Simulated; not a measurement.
# A workflow on CH4O (methanol)

Aim: a geometry optimisation (singlet CH4O, B3LYP5/6-31G*), then a geometry optimisation (singlet CH4O, B3LYP5/6-31G*), then a band of images between two shapes (singlet CH4O, B3LYP5/6-31G*), then a saddle-point search (singlet CH4O, B3LYP5/6-31G*), then vibrational wavenumbers (singlet CH4O, B3LYP5/6-31G*), then the energy (singlet CH4O, CCSD(T)/cc-pVDZ) of CH4O. 

The results are computed with an electronic-structure code.

**The experiment to reproduce.**

From NIST CCCBDB, for the gas: dipole moment 1.7 D.

How close the calculation comes is told below.

## Step 1: The molecule

CH4O: 6 atoms, total charge 0, spin state singlet. SMILES: `CO`. The shape is that of a PBE0-D4/def2-TZVP optimisation. The run starts from this shape.

Bond lengths: C1–O2 1.409 Å, C1–H3 1.090 Å, C1–H4 1.097 Å, C1–H5 1.097 Å, O2–H6 0.959 Å. Angles: C1–O2–H6 108.5°, O2–C1–H3 107.0°, O2–C1–H4 112.4°, O2–C1–H5 112.4°, H3–C1–H4 108.1°, H3–C1–H5 108.1°, H4–C1–H5 108.6°.

## Step 2: A structure relaxation at B3LYP5/6-31G(d) (Cartesian functions) (run 1)

input.yaml

```yaml
crystal:
  periodic: [false, false, false]
  atoms:
    - symbol: C
      position_ang: [-0.088400, -0.207400, -0.275700]
    - symbol: O
      position_ang: [-0.165000, 0.316500, 1.030100]
    - symbol: H
      position_ang: [-0.864700, -0.968400, -0.360900]
    - symbol: H
      position_ang: [0.878800, -0.683600, -0.479200]
    - symbol: H
      position_ang: [-0.272700, 0.554400, -1.043400]
    - symbol: H
      position_ang: [0.512100, 0.988500, 1.129100]
basis:
  gaussian:
    orbitals: "6-31G*"
hamiltonian:
  xc: {name: B3LYP5}
relax: {}
```

Started as:

```sh
$ dft run input.yaml --threads 1 --pin off --max-ram 2610MiB --events-out events.jsonl --progress --plain --runs-dir runs
```

The log of the run:

```text
Warning: RAYON_NUM_THREADS=1 ignored (pool sized by the plan → 1); use --threads N
The last accepted step is kept in runs//last_step.txt (removed where the run ends without a failure and the disk answers)
[... 46 lines left out ...]
Total energy: -3146.94530388 eV, -115.6481068414 hartree
[... 6 lines left out ...]
Dipole moment:     0.238648     0.116063    -0.232093 e Å
```

Run time: 3.6 s. Hardware: 1 thread of Arm Neoverse V2, shared host.

Steps, from the record of the run:

```csv
step,energy from the first frame kept (eV),largest force (eV/Å)
1,0.0000,0.6021
2,-0.0050,0.2065
3,-0.0056,0.0429
4,-0.0056,0.0186
5,-0.0057,0.0030
```

After the run. Bond lengths: C1–O2 1.419 Å, C1–H3 1.094 Å, C1–H4 1.102 Å, C1–H5 1.102 Å, O2–H6 0.969 Å. Angles: C1–O2–H6 107.6°, O2–C1–H3 106.7°, O2–C1–H4 112.7°, O2–C1–H5 112.7°, H3–C1–H4 108.1°, H3–C1–H5 108.1°, H4–C1–H5 108.4°.

## Step 3: Rotamer: a geometry optimisation at B3LYP5/6-31G(d) (Cartesian functions) (run 2)

input.yaml

```yaml
basis:
  gaussian: {orbitals: "6-31G*"}
crystal:
  periodic: [false, false, false]
  atoms:
    - {symbol: C, position_ang: [-0.088400, -0.207400, -0.275700]}
    - {symbol: O, position_ang: [-0.165000, 0.316500, 1.030100]}
    - {symbol: H, position_ang: [0.909134, -0.632239, -0.391716]}
    - {symbol: H, position_ang: [-0.221244, 0.564109, -1.044323]}
    - {symbol: H, position_ang: [-0.820736, -1.005577, -0.449670]}
    - {symbol: H, position_ang: [0.512100, 0.988500, 1.129100]}
hamiltonian: {xc: {name: B3LYP5}}
relax: {}
```

Started as:

```sh
$ dft run input.yaml --threads 1 --pin off --max-ram 2610MiB --events-out events.jsonl --progress --plain --runs-dir runs
```

The log of the run, cut to the lines that bear on the results:

```text
Warning: RAYON_NUM_THREADS=1 ignored (pool sized by the plan → 1); use --threads N
[... 1 set-up line as earlier in the session ...]
[... 46 lines left out ...]
Total energy: -3146.94530364 eV, -115.6481068327 hartree
[... 6 lines left out ...]
Dipole moment:     0.246037     0.119780    -0.222227 e Å
```

Wall time 3.6 s (1 thread of Arm Neoverse V2, shared host).

Steps, from the record of the run:

```csv
step,energy from the first frame kept (eV),largest force (eV/Å)
1,0.0000,1.2601
2,-0.0647,0.2324
3,-0.0661,0.0545
4,-0.0661,0.0137
5,-0.0661,0.0004
```

After the run. Bond lengths: C1–O2 1.419 Å, C1–H3 1.102 Å, C1–H4 1.102 Å, C1–H5 1.094 Å, O2–H6 0.969 Å. Angles: C1–O2–H6 107.7°, O2–C1–H3 112.7°, O2–C1–H4 112.7°, O2–C1–H5 106.7°, H3–C1–H4 108.4°, H3–C1–H5 108.1°, H4–C1–H5 108.1°.

## Step 4: A band of images between two shapes at B3LYP5/6-31G(d) (Cartesian functions) (run 3)

input.yaml

```yaml
crystal:
  periodic: [false, false, false]
  atoms:
    - {symbol: C, position_ang: [-0.088158, -0.207709, -0.276371]}
    - {symbol: O, position_ang: [-0.170460, 0.315101, 1.040239]}
    - {symbol: H, position_ang: [-0.867365, -0.970587, -0.361077]}
    - {symbol: H, position_ang: [0.882311, -0.685900, -0.483970]}
    - {symbol: H, position_ang: [-0.271784, 0.555655, -1.049116]}
    - {symbol: H, position_ang: [0.515556, 0.993441, 1.130295]}
basis:
  gaussian: {orbitals: "6-31G*"}
hamiltonian: {xc: {name: B3LYP5}}
neb:
  images: 7
  max_iterations: 60
  spring: 5
  final_atoms:
    - {symbol: C, position_ang: [-0.054249, -0.203213, -0.280880]}
    - {symbol: O, position_ang: [-0.192421, 0.312074, 1.034013]}
    - {symbol: H, position_ang: [0.928524, -0.669944, -0.453630]}
    - {symbol: H, position_ang: [-0.216956, 0.561743, -1.056706]}
    - {symbol: H, position_ang: [-0.821213, -0.974060, -0.398434]}
    - {symbol: H, position_ang: [0.482169, 0.997293, 1.153428]}
```

Started as:

```sh
$ dft run input.yaml --threads 1 --pin off --max-ram 2610MiB --events-out events.jsonl --progress --plain --runs-dir runs
```

The log of the run:

```text
Warning: RAYON_NUM_THREADS=1 ignored (pool sized by the plan → 1); use --threads N
[... 470 lines left out ...]
Total energy: -3146.88304070 eV, -115.6458187118 hartree
[... 6 lines left out ...]
Dipole moment:     0.333833    -0.157014    -0.084851 e Å
this run last wrote the band of iteration 7 to runs//neb_band.json
```

Run time: 43 s. Hardware: 1 thread of Arm Neoverse V2, shared host.

## Step 5: Saddle: a saddle-point search at B3LYP5/6-31G(d) (Cartesian functions) (run 4)

molecule.yaml

```yaml
crystal:
  periodic: [false, false, false]
  atoms:
    - {symbol: C, position_ang: [-0.108016, -0.151517, -0.308878]}
    - {symbol: O, position_ang: [-0.250370, 0.611521, 0.884430]}
    - {symbol: H, position_ang: [-0.807314, -0.998507, -0.297710]}
    - {symbol: H, position_ang: [0.906151, -0.551929, -0.439009]}
    - {symbol: H, position_ang: [-0.340103, 0.472442, -1.182578]}
    - {symbol: H, position_ang: [0.599753, 0.617992, 1.343746]}
basis:
  gaussian: {orbitals: "6-31G*"}
hamiltonian: {xc: {name: B3LYP5}}
saddle:
  max_steps: 60
```

Started as:

```sh
$ dft run molecule.yaml --threads 1 --pin off --max-ram 2610MiB --events-out events.jsonl --progress --plain --runs-dir runs
```

The log of the run:

```text
Warning: RAYON_NUM_THREADS=1 ignored (pool sized by the plan → 1); use --threads N
[... 254 lines left out ...]
Total energy: -3146.88304181 eV, -115.6458187525 hartree
[... 6 lines left out ...]
Dipole moment:     0.333834    -0.157014    -0.084850 e Å
```

Run time: 20 s. Hardware: 1 thread of Arm Neoverse V2, shared host.

## Step 6: Saddle: the harmonic vibrations at B3LYP5/6-31G(d) (Cartesian functions) (run 5)

run.yaml

```yaml
crystal:
  periodic: [false, false, false]
  atoms:
    - {symbol: C, position_ang: [-0.108016, -0.151517, -0.308878]}
    - {symbol: O, position_ang: [-0.250370, 0.611521, 0.884430]}
    - {symbol: H, position_ang: [-0.807314, -0.998507, -0.297710]}
    - {symbol: H, position_ang: [0.906151, -0.551929, -0.439009]}
    - {symbol: H, position_ang: [-0.340103, 0.472442, -1.182578]}
    - {symbol: H, position_ang: [0.599753, 0.617992, 1.343746]}
basis:
  gaussian:
    orbitals: "6-31G*"
total_charge: 0
hamiltonian:
  xc: {name: B3LYP5}
phonons:
  temperatures: {t_min: 100, t_max: 600, t_step: 100}
```

Started as:

```sh
$ dft run run.yaml --threads 1 --pin off --max-ram 2610MiB --events-out events.jsonl --progress --plain --runs-dir runs
```

The log of the run:

```text
Warning: RAYON_NUM_THREADS=1 ignored (pool sized by the plan → 1); use --threads N
[... 202 lines left out ...]
WARN: phonons: modes at or below zero, which the zero-point energy, F, S and C_V leave out: 1, the lowest at -345.05 cm⁻¹. A minimum has none, and a first-order saddle one
Total energy: -3146.88304181 eV, -115.6458187525 hartree
[... 6 lines left out ...]
Dipole moment:     0.333834    -0.157014    -0.084850 e Å
Vibrations: -345.05 1063.28 1105.28 1194.79 1382.76 1515.16 1515.80 1546.49 3017.05 3074.48 3082.83 3790.74 cm⁻¹, zero-point energy 1.381721 eV
```

It took 15 s on 1 thread of Arm Neoverse V2, shared host.

## Step 7: Saddle: a single-point energy at CCSD(T)/cc-pVDZ (run 6)

run.yaml, as its differences from that of step 6:

```diff
@@ -1 +1,3 @@
+basis:
+  gaussian: {orbitals: cc-pVDZ}
 crystal:
@@ -9,9 +11,3 @@
     - {symbol: H, position_ang: [0.599753, 0.617992, 1.343746]}
-basis:
-  gaussian:
-    orbitals: "6-31G*"
-total_charge: 0
-hamiltonian:
-  xc: {name: B3LYP5}
-phonons:
-  temperatures: {t_min: 100, t_max: 600, t_step: 100}
+correlation: {method: ccsd_t}
+scf: {omitted_lower_state_checks: [cluster_reference]}
```

Started as:

```sh
$ dft run run.yaml --threads 1 --pin off --max-ram 2610MiB --events-out events.jsonl --progress --plain --runs-dir runs
```

The log of the run, cut to the lines that bear on the results:

```text
Warning: RAYON_NUM_THREADS=1 ignored (pool sized by the plan → 1); use --threads N
Functional definition: HF
  name "HF"
[...]
430 factors; integrals over basis functions are off by at most 1.1e-3 eV
[...]
mean field -3130.57751197 eV, -115.0466015834 hartree, gradient 1.2e-6 eV, S^2 0.000000; 0 other end points of the search recorded, 0 dependent functions left out
2 core orbitals not correlated: weight in the atoms' cores, before any rotation towards them, 1.000 or more for the frozen orbitals, at most 0.000 for the correlated occupied ones
reference -3130.57751197 eV, -115.0466015834 hartree; 7, 7 occupied and 39, 39 virtual orbitals, 430 factors
second order -9.21969610 eV of doubles, -0.00000000 eV of singles
cycle   1  -9.62665242 eV  change   -4.1e-1 eV  update   5.6e-2
[...]
cycle   9  -9.89993867 eV  change    1.1e-6 eV  update   4.8e-6
perturbative correction -0.21114777 eV, -0.0077595373 hartree
Total energy: -3140.68859841 eV, -115.4181771564 hartree
Checks for a lower state left out: cluster_reference
```

Wall time 0.4 s (1 thread of Arm Neoverse V2, shared host).

## Step 8: Outcome

| quantity | value |
| --- | --- |
| run 1, B3LYP5/6-31G*: total energy at the end | -115.64811 Eh |
| run 1, B3LYP5/6-31G*: dipole moment | 1.69 D |
| rotamer: total energy at the end | -115.64811 Eh |
| rotamer: dipole moment | 1.69 D |
| run 3, B3LYP5/6-31G*: total energy | -115.64582 Eh |
| run 3, B3LYP5/6-31G*: dipole moment | 1.82 D |
| saddle, run 4: total energy at the end | -115.64582 Eh |
| saddle, run 4: dipole moment | 1.82 D |
| saddle, run 5: total energy | -115.64582 Eh |
| saddle, run 5: dipole moment | 1.82 D |
| saddle, run 5: largest force on an atom | 0.019 eV/Å |
| saddle, run 5: lowest harmonic wavenumber | 345i cm⁻¹ (imaginary) |
| saddle, run 5: highest harmonic wavenumber | 3791 cm⁻¹ |
| saddle, run 6: total energy | -115.41818 Eh |
| saddle, run 6: correlation energy (2 core orbitals frozen) | -371.6 mEh |
| saddle, run 6: (T) correction | -7.76 mEh |
| saddle, run 6: T1 diagnostic | 0.008 |

**Reading.** The optimisation (run 1, B3LYP5/6-31G*) took 4 steps and changed the energy by -0.006 eV. At B3LYP5/6-31G*: Experiment gives 1.70 D for the dipole moment (NIST CCCBDB), so the computed value is within 0.01 D. The optimisation (rotamer) took 4 steps and changed the energy by -0.066 eV. Mulliken charges (rotamer) run from -0.60 on O2 to +0.39 on H6. Mulliken charges (run 3, B3LYP5/6-31G*) run from -0.61 on O2 to +0.39 on H6. Mulliken charges (saddle, run 4) run from -0.61 on O2 to +0.39 on H6; they depend strongly on the basis.
